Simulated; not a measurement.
**C4H7N: single points with varied inputs**

How do the results and run time of C4H7N respond when the settings are drawn wide?

Computed with an electronic-structure code, Gaussian basis. Level: the settings change from run to run.

## 1. The relaxed structure

The geometry comes from an earlier relaxation with PBE0-D4 in a triple-zeta def2 set; it is a stationary point, not always the lowest conformer.

12 atoms, charge 0, spin multiplicity 1.

Atoms are counted from 1 here; the program's logs count them from 0.

Bond lengths: C1–C2 1.517 Å, C1–H6 1.091 Å, C1–H7 1.093 Å, C1–H8 1.093 Å, C2–C3 1.529 Å, C2–H9 1.093 Å, C2–H10 1.093 Å, C3–C4 1.453 Å, C3–H11 1.095 Å, C3–H12 1.095 Å, C4–N5 1.150 Å. Angles: C2–C1–H6 111.0°, C2–C1–H7 111.3°, C2–C1–H8 111.3°, H6–C1–H7 107.7°, H6–C1–H8 107.7°, H7–C1–H8 107.7°, C1–C2–C3 111.6°, C1–C2–H9 110.4°, C1–C2–H10 110.4°, C3–C2–H9 108.9°, C3–C2–H10 108.9°, H9–C2–H10 106.5°, C2–C3–C4 112.7°, C2–C3–H11 110.4°, C2–C3–H12 110.4°, C4–C3–H11 108.2°, C4–C3–H12 108.2°, H11–C3–H12 106.7° and more.

## 2. PBEsol/cc-pVDZ

This run has unrestricted orbitals, the search for lower states set to full.

The input, in.yaml:

```yaml
crystal:
  periodic: [false, false, false]
  atoms:
    - {symbol: C, position_ang: [-1.393552, -0.770336, 0.181824]}
    - {symbol: C, position_ang: [0.034925, -0.537005, -0.272881]}
    - {symbol: C, position_ang: [0.558232, 0.822180, 0.192633]}
    - {symbol: C, position_ang: [1.926579, 1.070057, -0.230188]}
    - {symbol: N, position_ang: [3.009142, 1.245256, -0.575086]}
    - {symbol: H, position_ang: [-1.757030, -1.742606, -0.155401]}
    - {symbol: H, position_ang: [-2.067072, -0.007100, -0.217301]}
    - {symbol: H, position_ang: [-1.472243, -0.746053, 1.272090]}
    - {symbol: H, position_ang: [0.690625, -1.321328, 0.114400]}
    - {symbol: H, position_ang: [0.100654, -0.588210, -1.362903]}
    - {symbol: H, position_ang: [-0.072182, 1.627516, -0.197624]}
    - {symbol: H, position_ang: [0.518921, 0.892329, 1.284339]}
basis:
  gaussian: {orbitals: cc-pVDZ}
magnetization: {spin_polarized: true, initial_magnetization: 0}
hamiltonian: {xc: {name: PBEsol}}
scf: {lower_state_search: full}
output: {forces: true}
```

Run with:

```
dft run in.yaml --threads 4 --pin off --events-out ev --progress --plain --max-ram 10444MiB
```

Output (excerpt; [...] marks lines left out):

```text
Functional definition: PBEsol
  name "PBEsol"
  cite "Perdew et al., Phys. Rev. Lett. 100, 136406 (2008) doi:10.1103/PhysRevLett.100.136406"
  cite "Perdew, Burke & Ernzerhof, Phys. Rev. Lett. 77, 3865 (1996) doi:10.1103/PhysRevLett.77.3865"
  parent pbesol
[...]
1324 factors; their error is unknown
[...]
mean field -5720.03659340 eV, -210.2074676272 hartree, gradient 2.1e-5 eV, S^2 0.000000; 0 other end points of the search recorded, 0 dependent functions left out
[...]
reference -5720.03662458 eV, -210.2074687733 hartree; 19, 19 occupied and 86, 86 virtual orbitals, 1324 factors
Total energy: -5720.03662458 eV, -210.2074687733 hartree
Atom 0 at    -1.393552    -0.770336     0.181824 Å, force     0.476238     0.057975    -0.161515 eV/Å
Atom 1 at     0.034925    -0.537005    -0.272881 Å, force    -0.358717     0.341395     0.312713 eV/Å
Atom 2 at     0.558232     0.822180     0.192633 Å, force     0.340554    -0.391324    -0.329964 eV/Å
Atom 3 at     1.926579     1.070057    -0.230188 Å, force    -2.593320    -0.389696     0.840939 eV/Å
Atom 4 at     3.009142     1.245256    -0.575086 Å, force     2.803220     0.449374    -0.895179 eV/Å
Atom 5 at    -1.757030    -1.742606    -0.155401 Å, force    -0.226453    -0.556332    -0.185608 eV/Å
Atom 6 at    -2.067072    -0.007100    -0.217301 Å, force    -0.399561     0.437719    -0.218814 eV/Å
Atom 7 at    -1.472243    -0.746053     1.272090 Å, force    -0.061185     0.017233     0.628525 eV/Å
Atom 8 at     0.690625    -1.321328     0.114400 Å, force     0.398685    -0.461373     0.216469 eV/Å
Atom 9 at     0.100654    -0.588210    -1.362903 Å, force     0.055197    -0.034586    -0.643789 eV/Å
Atom 10 at    -0.072182     1.627516    -0.197624 Å, force    -0.388068     0.477063    -0.209766 eV/Å
Atom 11 at     0.518921     0.892329     1.284339 Å, force    -0.046589     0.052552     0.645991 eV/Å
Dipole moment:    -0.763780    -0.195439     0.207707 e Å
```

It took 1.9 s on 4 threads of Arm Neoverse V1, shared host.

Largest force 2.977 eV/Å, dipole 3.92 D, ⟨S²⟩ 0.000.

## 3. revPBE/def2-mTZVP

Options: atoms shaken by 0.15 Å, finite nuclei, D3(BJ) with three-body dispersion.

The input, in.yaml:

```yaml
crystal:
  periodic: [false, false, false]
  atoms:
    - {symbol: C, position_ang: [-1.751378, -0.667698, 0.356269]}
    - {symbol: C, position_ang: [0.189879, -0.745452, -0.456893]}
    - {symbol: C, position_ang: [0.621315, 0.940701, 0.356639]}
    - {symbol: C, position_ang: [2.097289, 1.060964, -0.115064]}
    - {symbol: N, position_ang: [3.118995, 1.112118, -0.738488]}
    - {symbol: H, position_ang: [-1.944460, -1.714704, -0.058219]}
    - {symbol: H, position_ang: [-1.900665, -0.208469, -0.057840]}
    - {symbol: H, position_ang: [-1.458829, -0.751911, 1.225709]}
    - {symbol: H, position_ang: [0.818629, -1.273497, 0.006761]}
    - {symbol: H, position_ang: [0.168000, -0.312549, -1.425847]}
    - {symbol: H, position_ang: [0.164693, 1.613212, -0.172806]}
    - {symbol: H, position_ang: [0.320888, 0.765992, 1.575036]}
basis:
  gaussian: {orbitals: def2-mTZVP, nuclear_model: gaussian}
hamiltonian: {xc: {name: revPBE}, dispersion: d3bjatm}
output: {forces: true}
```

The command is unchanged.

Output (excerpt; [...] marks lines left out):

```text
Functional definition: revPBE
  name "revPBE"
  cite "Zhang & Yang, Phys. Rev. Lett. 80, 890 (1998) doi:10.1103/PhysRevLett.80.890"
  cite "Perdew, Burke & Ernzerhof, Phys. Rev. Lett. 77, 3865 (1996) doi:10.1103/PhysRevLett.77.3865"
[...]
1182 factors; their error is unknown
[...]
mean field -5736.27912872 eV, -210.8043697907 hartree, gradient 3.7e-5 eV, S^2 0.000000; 0 other end points of the search recorded, 0 dependent functions left out
[...]
reference -5736.27917858 eV, -210.8043716230 hartree; 19, 19 occupied and 97, 97 virtual orbitals, 1182 factors
Total energy: -5736.90071561 eV, -210.8272126877 hartree
Atom 0 at    -1.751378    -0.667698     0.356269 Å, force    18.407949   -54.297126    33.917070 eV/Å
Atom 1 at     0.189879    -0.745452    -0.456893 Å, force    -7.383566     8.673822     0.539571 eV/Å
Atom 2 at     0.621315     0.940701     0.356639 Å, force     4.281089    -7.131887     3.600879 eV/Å
Atom 3 at     2.097289     1.060964    -0.115064 Å, force    -0.059013    -0.013351    -0.214620 eV/Å
Atom 4 at     3.118995     1.112118    -0.738488 Å, force    -2.140879    -0.119600     1.567109 eV/Å
Atom 5 at    -1.944460    -1.714704    -0.058219 Å, force    -0.584845     1.287360     0.632517 eV/Å
Atom 6 at    -1.900665    -0.208469    -0.057840 Å, force   -17.540652    52.028886   -44.680781 eV/Å
Atom 7 at    -1.458829    -0.751911     1.225709 Å, force     2.128092     0.241323     8.746595 eV/Å
Atom 8 at     0.818629    -1.273497     0.006761 Å, force     4.944494    -4.995119     3.037142 eV/Å
Atom 9 at     0.168000    -0.312549    -1.425847 Å, force     0.133515    -0.803392    -1.277401 eV/Å
Atom 10 at     0.164693     1.613212    -0.172806 Å, force    -3.427796     4.145940    -2.537135 eV/Å
Atom 11 at     0.320888     0.765992     1.575036 Å, force     1.241612     0.983143    -3.330943 eV/Å
Dipole moment:    -0.821382    -0.188394     0.283201 e Å
```

It took 1.1 s on 4 threads of Arm Neoverse V1, shared host.

Largest force 70.789 eV/Å, dipole 4.27 D.

## 4. CAM-B3LYP/pcseg-2

The input, in.yaml:

```yaml
crystal:
  periodic: [false, false, false]
  atoms:
    - {symbol: C, position_ang: [-1.393552, -0.770336, 0.181824]}
    - {symbol: C, position_ang: [0.034925, -0.537005, -0.272881]}
    - {symbol: C, position_ang: [0.558232, 0.822180, 0.192633]}
    - {symbol: C, position_ang: [1.926579, 1.070057, -0.230188]}
    - {symbol: N, position_ang: [3.009142, 1.245256, -0.575086]}
    - {symbol: H, position_ang: [-1.757030, -1.742606, -0.155401]}
    - {symbol: H, position_ang: [-2.067072, -0.007100, -0.217301]}
    - {symbol: H, position_ang: [-1.472243, -0.746053, 1.272090]}
    - {symbol: H, position_ang: [0.690625, -1.321328, 0.114400]}
    - {symbol: H, position_ang: [0.100654, -0.588210, -1.362903]}
    - {symbol: H, position_ang: [-0.072182, 1.627516, -0.197624]}
    - {symbol: H, position_ang: [0.518921, 0.892329, 1.284339]}
basis:
  gaussian: {orbitals: pcseg-2}
hamiltonian: {xc: {name: CAM-B3LYP}}
output: {forces: true}
```

Launched as before.

Output (excerpt; [...] marks lines left out):

```text
Functional definition: CAM-B3LYP
  name "CAM-B3LYP"
  cite "Yanai, Tew & Handy, Chem. Phys. Lett. 393, 51 (2004) doi:10.1016/j.cplett.2004.06.011"
  cite "Iikura, Tsuneda, Yanai & Hirao, J. Chem. Phys. 115, 3540 (2001) doi:10.1063/1.1383587"
  cite "Becke, Phys. Rev. A 38, 3098 (1988) doi:10.1103/PhysRevA.38.3098"
  cite "Lee, Yang & Parr, Phys. Rev. B 37, 785 (1988) doi:10.1103/PhysRevB.37.785"
  cite "Vosko, Wilk & Nusair, Can. J. Phys. 58, 1200 (1980) doi:10.1139/p80-159"
[...]
  # Exact exchange under (alpha + beta erf(omega r))/r, Becke's under what is left of 1/r.
[...]
1156 factors; their error is unknown
342 factors; integrals over basis functions are off by at most 1.4e-5 eV
[...]
mean field -5751.00851810 eV, -211.3456648664 hartree, gradient 4.6e-5 eV, S^2 0.000000; 0 other end points of the search recorded, 0 dependent functions left out
[...]
Atom 2 at     0.558232     0.822180     0.192633 Å, force    -0.144784     0.109595     0.112169 eV/Å
Atom 3 at     1.926579     1.070057    -0.230188 Å, force     0.789629     0.131934    -0.249672 eV/Å
Atom 4 at     3.009142     1.245256    -0.575086 Å, force    -0.668699    -0.102966     0.215685 eV/Å
Atom 5 at    -1.757030    -1.742606    -0.155401 Å, force     0.025697     0.087173     0.032963 eV/Å
Atom 6 at    -2.067072    -0.007100    -0.217301 Å, force     0.059488    -0.069176     0.034642 eV/Å
Atom 7 at    -1.472243    -0.746053     1.272090 Å, force     0.006748    -0.003788    -0.097334 eV/Å
Atom 8 at     0.690625    -1.321328     0.114400 Å, force    -0.068176     0.069989    -0.036179 eV/Å
Atom 9 at     0.100654    -0.588210    -1.362903 Å, force    -0.012365     0.000606     0.103419 eV/Å
Atom 10 at    -0.072182     1.627516    -0.197624 Å, force     0.062909    -0.088767     0.040908 eV/Å
Atom 11 at     0.518921     0.892329     1.284339 Å, force     0.000611    -0.011045    -0.115674 eV/Å
Dipole moment:    -0.841323    -0.213460     0.229694 e Å
```

Wall time 4.1 s (4 threads of Arm Neoverse V1, shared host); peak memory 0.69 GiB.

Largest force 0.839 eV/Å, dipole 4.31 D.

## 5. B3LYP/aug-cc-pVDZ

Options: charge +1, multiplicity 2, density fitting with def2-universal-jkfit, D3(BJ) with three-body dispersion, the search for lower states set to light.

in.yaml, as its differences from that of step 4:

```diff
@@ -16,4 +16,7 @@
 basis:
-  gaussian: {orbitals: pcseg-2}
-hamiltonian: {xc: {name: CAM-B3LYP}}
+  gaussian: {orbitals: aug-cc-pVDZ, fitting: {mean_field: def2-universal-jkfit}}
+total_charge: 1
+magnetization: {spin_polarized: true, initial_magnetization: 1}
+hamiltonian: {xc: {name: B3LYP}, dispersion: d3bjatm}
+scf: {lower_state_search: light}
 output: {forces: true}
```

Same command.

Output (excerpt; [...] marks lines left out):

```text
Functional definition: B3LYP
  name "B3LYP"
  cite "Stephens, Devlin, Chabalowski & Frisch, J. Phys. Chem. 98, 11623 (1994) doi:10.1021/j100096a001"
  cite "Becke, Phys. Rev. A 38, 3098 (1988) doi:10.1103/PhysRevA.38.3098"
  cite "Lee, Yang & Parr, Phys. Rev. B 37, 785 (1988) doi:10.1103/PhysRevB.37.785"
  cite "Vosko, Wilk & Nusair, Can. J. Phys. 58, 1200 (1980) doi:10.1139/p80-159"
[...]
503 factors; integrals over basis functions are off by at most 2.4e-1 eV
[...]
mean field -5741.15038310 eV, -210.9833850876 hartree, gradient 7.3e-6 eV, S^2 0.756427; 7 other end points of the search recorded, 0 dependent functions left out
[...]
reference -5741.15069913 eV, -210.9833967013 hartree; 19, 18 occupied and 159, 160 virtual orbitals, 503 factors
Total energy: -5741.52931917 eV, -210.9973107313 hartree
[...]
Atom 2 at     0.558232     0.822180     0.192633 Å, force     1.727202     2.761382     0.678120 eV/Å
Atom 3 at     1.926579     1.070057    -0.230188 Å, force    -5.793683    -1.212144     1.709648 eV/Å
Atom 4 at     3.009142     1.245256    -0.575086 Å, force     4.782337     0.820721    -1.500314 eV/Å
Atom 5 at    -1.757030    -1.742606    -0.155401 Å, force    -0.000815    -0.824741    -0.407954 eV/Å
Atom 6 at    -2.067072    -0.007100    -0.217301 Å, force    -0.288787    -0.048052    -0.220386 eV/Å
Atom 7 at    -1.472243    -0.746053     1.272090 Å, force    -0.112328    -0.269300     0.223907 eV/Å
Atom 8 at     0.690625    -1.321328     0.114400 Å, force     0.265898     0.066592     0.274454 eV/Å
Atom 9 at     0.100654    -0.588210    -1.362903 Å, force     0.069228     0.313288    -0.220809 eV/Å
Atom 10 at    -0.072182     1.627516    -0.197624 Å, force    -0.200414     0.019012    -0.420362 eV/Å
Atom 11 at     0.518921     0.892329     1.284339 Å, force     0.089075    -0.341651     0.305620 eV/Å
Dipole moment:    -0.481475    -0.074950     0.154864 e Å
```

Run time: 28 s. Hardware: 4 threads of Arm Neoverse V1, shared host.

Largest force 6.161 eV/Å, ⟨S²⟩ 0.756.

(Continued in part 2 of 2.)
